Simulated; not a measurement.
## Pressure gauges and gaskets: equation-of-state parameters at work

Candidates compared on computed values. Bulk modulus and its pressure derivative give the pressure that a small compression needs; a soft, simple solid makes a sensitive pressure gauge, a stiff one a good anvil or seat.

MgO serves as the reference. Hydrostatic compression by 3 % of the volume (V₀/V = 1.0309), no change of phase.

**Data**

Computed with a plane-wave PAW program. B₀, B₀′: r²SCAN, Birch–Murnaghan fit of energy against volume; volume per atom: r²SCAN, relaxed cell.

Working rules: linear estimate = B₀ × compression; P = (B₀/B₀′)[(V₀/V)^B₀′ − 1]; modulus under load = B₀ + B₀′P; relative pressure = P/P_ref.

```
crystal                     B₀ (GPa)  B₀′  V (Å³/atom)  measured B₀ (GPa)  linear estimate (GPa)  Murnaghan pressure (GPa)  modulus there (GPa)  pressure (relative)
--------------------------  --------  ---  -----------  -----------------  ---------------------  ------------------------  -------------------  -------------------
RbCl (rock salt)                16.7  5.1        36.17               18.7                   0.50                    0.5498                 19.5                0.102
MgO (rock salt), reference       167  4.1         9.29                170                    5.0                     5.413                  189                 1.00
FeCo (CsCl type)                 199  4.3        11.43                  –                    6.0                     6.470                  227                 1.20
TiTc (CsCl type)                 215  4.1        14.76                  –                    6.5                     6.969                  244                 1.29
```

Runs started from generated or typed cells of the structure named: MgO; FeCo. Not checked to be the ambient phase: TiTc (CsCl type). Magnetic states: FeCo ferromagnetic, the lowest of the collinear orders tried. Functionals of the SCAN family are commonly reported to give itinerant 3d magnets too large moments. Spin–orbit coupling is left out unless named.

**Worked example**

The steps for FeCo:

- linear estimate: 199 × 3/100 = 6.0 GPa
- P = (199/4.3) × (1.0309^4.3 − 1) = 6.470 GPa
- modulus there: 199 + 4.3 × 6.470 = 227 GPa
- relative pressure: 6.470/5.413 = 1.20

Worked for MgO:

linear estimate: 167 × 3/100 = 5.0 GPa; P = (167/4.1) × (1.0309^4.1 − 1) = 5.413 GPa; modulus there: 167 + 4.1 × 5.413 = 189 GPa.

**Result**

By relative pressure (highest first): TiTc (CsCl type) (1.29 ± 0.065), FeCo (1.20 ± 0.060), MgO (1.00 ± 0.050), RbCl (0.102 ± 0.0051). The ± follows from allowances picked for this note (B₀ 5 %, B₀′ 0.4), carried to first order and added in quadrature, each row's own inputs moving alone; ≈ joins neighbours closer than their two ± added in quadrature. At the edge of that rule, so that a last digit could turn the call: FeCo and TiTc (CsCl type).

B₀, computed minus measured: RbCl −11 %, MgO −2 %.

**Caveats**

B₀′ is the least certain number of such a fit, often by half a unit. Where several phases of a formula are at hand, those over 0.1 eV/atom above the lowest were not drawn (by r²SCAN where it compared them, else by the largest value; a layered or molecular lowest phase counts only with a dispersion term); other phases could lie lower still. The rows are a sample and no shortlist: familiar crystals first, some related and some not, whatever their agreement with measurement; tables with many equal figures were not kept. Limits of the draw: no layered crystals, B₀′ of 2 to 8; no unfamiliar magnets, and cubic perovskites only if shown or known to be stable. As a rule kept out of such tables: 4f compounds, open-shell compounds run without a Hubbard term, cells found unstable in the tests at hand, cells close to a higher symmetry, and runs set to a pressure or over 12 % in volume from the crystal's fullest run. A dash marks a value that is not given here.

A measured value of the kinds listed is shown where the reference table holds a checked lead value of that kind for the structure, not marked there as doubtful, approximate or recalled, whatever its agreement with ours; values from the Materials Project, the COD, web pages and sources after 2024 are not used, and direct gaps only where our runs find the gap direct. Sources of the measured entries: RbCl B₀ (0 K or low temperature; 4 K), as given in Doll et al. 1998, arXiv:cond-mat/9801031. MgO B₀ (static lattice; 0 K value with the zero-point phonon effect removed), as given in Mejia-Rodriguez et al. 2018, arXiv:1807.09216. Differences from them hold thermal and zero-point effects unless the basis says static lattice.
